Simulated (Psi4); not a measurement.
**PBE0/def2-SVP run of C5H6 (Cyclopropylacetylene)**

Aim: the vertical singlet–triplet gap of C5H6 (Cyclopropylacetylene) at PBE0/def2-SVP, from 2 runs. 

The results are computed with Psi4 1.11.

**What was measured.**

From NIST CCCBDB, for the gas: dipole moment 0.89 D.

How close the calculation comes is told below.

### Step 1. The molecule

The species is C5H6 (11 atoms), meant as a singlet with charge 0. As SMILES, `C#CC1CC1`. Geometry: relaxed at PBE0-D4/def2-TZVP.

Bond lengths: C1–C2 1.202 Å, C2–C3 1.431 Å, C3–C4 1.509 Å, C3–C5 1.509 Å, C4–C5 1.490 Å, C1–H6 1.064 Å, C3–H7 1.085 Å, C4–H8 1.082 Å, C4–H9 1.082 Å, C5–H10 1.082 Å, C5–H11 1.082 Å. Some angles: C1–C2–C3 179.7°, C2–C3–C4 119.7°, C2–C3–C5 119.7°, C4–C3–C5 59.2°, C3–C4–C5 60.4°, C3–C5–C4 60.4°, C2–C1–H6 179.9°, C2–C3–H7 114.7°, C4–C3–H7 116.2°, C5–C3–H7 116.2°.

### Step 2. Energy and forces at PBE0/def2-SVP

Input file calc.inp:

```
memory 1600 MB

molecule {
  C     -1.66305348     4.40432799     0.36320536
  C     -0.48033059     2.47174287     0.51649994
  C      0.91935176     0.16569119     0.69154528
  C     -0.45846646    -2.33024018     0.66112068
  C      1.07865567    -1.56427749    -1.56907740
  H     -2.70733503     6.11708126     0.23031982
  H      2.58875472     0.26340892     1.87661143
  H      0.25940271    -3.80369744     1.88511519
  H     -2.49492981    -2.25423540     0.49748930
  H      2.86556180    -2.50475639    -1.89615119
  H      0.09238871    -0.96500754    -3.25667841
  units au
  symmetry c1
}

set globals {
  puream               true
  e_convergence        1e-09
  d_convergence        1e-08
  scf_type             pk
  dft_radial_points    99
  dft_spherical_points 590
}

e, wfn = gradient('pbe0/def2-SVP', return_wfn=True)
oeprop(wfn, 'DIPOLE', 'WIBERG_LOWDIN_INDICES', 'MULLIKEN_CHARGES', title='PBE0')
```

Started as:

```bash
$ psi4 -n 1 calc.inp calc.out
```

calc.out:

```text
[...]
  Running in c1 symmetry.
[...]
  Nuclear repulsion =  148.069334954102402
[...]
  Multiplicity = 1
[...]
  Nalpha       = 18
  Nbeta        = 18
[...]
    Number of basis functions: 100
[...]
   @RKS iter   1:  -193.35608069305363   -1.42621e-01   7.17748e-03 ADIIS/DIIS
[...]
   @RKS iter  11:  -193.66006167995673   -1.45235e-11   6.98229e-09 DIIS
[...]
    Orbital Energies [Eh]
    ---------------------
    Doubly Occupied:
       1A    -10.264275     2A    -10.246379     3A    -10.246192
       4A    -10.231914     5A    -10.222202     6A     -0.899753
       7A     -0.759938     8A     -0.651849     9A     -0.622467
      10A     -0.549445    11A     -0.519339    12A     -0.500392
      13A     -0.412491    14A     -0.387277    15A     -0.359740
      16A     -0.343560    17A     -0.279846    18A     -0.262701
[...]
  @RKS Final Energy:  -193.66006167995673
   => Energetics <=
    Nuclear Repulsion Energy =            148.0693349541024020
    One-Electron Energy =                -552.1707987407132805
    Two-Electron Energy =                 232.5025798049613854
    DFT Exchange-Correlation Energy =     -22.0611776983071941
    Empirical Dispersion Energy =           0.0000000000000000
    VV10 Nonlocal Energy =                  0.0000000000000000
    Total Energy =                       -193.6600616799567263
[...]
  -Total Gradient:
     Atom            X                  Y                   Z
    ------   -----------------  -----------------  -----------------
       1        0.007795662259    -0.012929905722     0.000943314020
       2       -0.009073981486     0.013484802487    -0.001710623873
       3        0.003017722582     0.002957421937     0.003122683583
       4       -0.003717331928    -0.002886651852     0.002852161255
       5        0.001772359740    -0.000069456681    -0.005189393375
       6        0.004175123633    -0.006868845269     0.000531245100
       7       -0.006100232417    -0.000478375861    -0.004339810689
       8       -0.002236901711     0.005309563141    -0.004444409595
       9        0.007434966057     0.000137081820     0.000353540432
      10       -0.006320357878     0.003302537196     0.001493118458
      11        0.003252985206    -0.001957738573     0.006388336500
[...]
 Multipole Moments:
 ------------------------------------------------------------------------------------
     Multipole            Electronic (a.u.)      Nuclear  (a.u.)        Total (a.u.)
 ------------------------------------------------------------------------------------
 L = 1.  Multiply by 2.5417464519 to convert [e a0] to [Debye]
 Dipole X            :         -0.4830015            0.5986921            0.1156906
 Dipole Y            :          2.7846625           -3.1203803           -0.3357178
 Dipole Z            :          0.6222683           -0.6576357           -0.0353674
 Magnitude           :                                                    0.3568496
[...]
```

It took 48 s on 1 thread of Intel Xeon Platinum 8259CL at 2.50GHz (Skylake/Cascade Lake), shared host; peak memory 0.8 GiB.

### Step 3. The triplet, same level

Input file calc.dat:

```
memory 1.6 GB

molecule {
  0 3
  C     -1.66305348     4.40432799     0.36320536
  C     -0.48033059     2.47174287     0.51649994
  C      0.91935176     0.16569119     0.69154528
  C     -0.45846646    -2.33024018     0.66112068
  C      1.07865567    -1.56427749    -1.56907740
  H     -2.70733503     6.11708126     0.23031982
  H      2.58875472     0.26340892     1.87661143
  H      0.25940271    -3.80369744     1.88511519
  H     -2.49492981    -2.25423540     0.49748930
  H      2.86556180    -2.50475639    -1.89615119
  H      0.09238871    -0.96500754    -3.25667841
  units bohr
  symmetry c1
  no_reorient
  no_com
}

set {
  reference uks
  puream true
  e_convergence 1e-09
  d_convergence 1e-08
  scf_type pk
  dft_radial_points 99
  dft_spherical_points 590
  maxiter 100
}

e, wfn = gradient('pbe0/def2-SVP', return_wfn=True)
print_variables()
```

Started as:

```bash
$ psi4 calc.dat calc.out -n 1
```

calc.out:

```text
[...]
  Running in c1 symmetry.
[...]
  Nuclear repulsion =  148.069334954102402
[...]
  Multiplicity = 3
[...]
  Nalpha       = 19
  Nbeta        = 17
[...]
    Number of basis functions: 100
[...]
   @UKS iter   1:  -193.15362799311245    5.98313e-02   6.99468e-03 DIIS/ADIIS
[...]
   @UKS iter  23:  -193.45774724168814   -1.80933e-10   4.90525e-09 DIIS
[...]
   @S^2 Observed:                2.007824428E+00
[...]
  @UKS Final Energy:  -193.45774724168814
   => Energetics <=
    Nuclear Repulsion Energy =            148.0693349541024020
    One-Electron Energy =                -551.8408106466661138
    Two-Electron Energy =                 232.4041198679408353
    DFT Exchange-Correlation Energy =     -22.0903914170652378
    Empirical Dispersion Energy =           0.0000000000000000
    VV10 Nonlocal Energy =                  0.0000000000000000
    Total Energy =                       -193.4577472416881392
[...]
 Multipole Moments:
 ------------------------------------------------------------------------------------
     Multipole            Electronic (a.u.)      Nuclear  (a.u.)        Total (a.u.)
 ------------------------------------------------------------------------------------
 L = 1.  Multiply by 2.5417464519 to convert [e a0] to [Debye]
 Dipole X            :          3.1188125           -3.0192155            0.0995970
 Dipole Y            :        -15.9747424           15.7362597           -0.2384827
 Dipole Z            :         -3.3303018            3.3164693           -0.0138325
 Magnitude           :                                                    0.2588144
[...]
  -Total Gradient:
     Atom            X                  Y                   Z
    ------   -----------------  -----------------  -----------------
       1        0.124842050574    -0.201507286260     0.017004865406
       2       -0.143678053678     0.219555636479    -0.023695011829
       3        0.017770004621    -0.047166946533    -0.003722389626
       4        0.000650858108     0.013657853559     0.007470357188
       5        0.002779466998     0.014398436226     0.004304557227
       6        0.002890449760    -0.004675225064     0.000374255641
       7       -0.005788339060    -0.001669904054    -0.004619625139
       8       -0.002685621191     0.006001671262    -0.004802544335
       9        0.007257817854    -0.000131474573    -0.000004365756
      10       -0.006998870989     0.003804097493     0.001468502186
      11        0.002960265328    -0.002266476840     0.006221550196
[...]
```

Run time: 1.9 min. Hardware: 1 thread of Intel Xeon Platinum 8259CL at 2.50GHz (Skylake/Cascade Lake), shared host; peak memory 0.8 GiB.

### Step 4. What came out

Level: PBE0/def2-SVP.

```
                                        quantity          value
                           singlet: total energy  -193.66006 Eh
                          singlet: dipole moment         0.91 D
                            singlet: HOMO energy       -7.15 eV
                            singlet: LUMO energy        1.20 eV
                          singlet: HOMO–LUMO gap        8.35 eV
               singlet: largest force on an atom     0.840 eV/Å
                           triplet: total energy  -193.45775 Eh
                          triplet: dipole moment         0.66 D
     triplet: HOMO energy (highest over α and β)       -1.83 eV
                                   triplet: ⟨S²⟩          2.008
               triplet: largest force on an atom    13.547 eV/Å
vertical energy of the triplet above the singlet       5.505 eV
```

At this shape the triplet lies 5.51 eV (531 kJ/mol) above the singlet. The largest force (singlet) is 0.84 eV/Å: the shape isn't a stationary point for this species at this level. Mulliken charges (singlet) run from -0.44 on C1 to +0.37 on C2; they depend strongly on the basis. At PBE0/def2-SVP: The measured dipole moment is 0.89 D (NIST CCCBDB); the computed value is 0.02 D (1.9 %) too high.
